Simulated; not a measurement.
**Question.** CuCl (zinc blende, F-43m) is relaxed with PBE in a plane-wave PAW code. What lattice parameters of the conventional cell result?

**Answer.** a = 5.424 Å.

**Question.** Is it a metal or does it have a gap at this level?

**Answer.** A gap of 0.53 eV, direct.

Measured, for comparison: gap (eV) 3.39 [0 K or low temperature; 2 K; as given in arXiv:1206.3780] against 0.53; a (Å) 5.409 [0 K or low temperature; extrapolated to low temperature; as given in arXiv:1206.3780] against 5.424. The calculation is for a static lattice.

Symmetry was held in the PBE relaxation; phonons on a q-mesh show no instability. The run is not spin-polarised.

Potentials: the later of the program's two PAW sets.
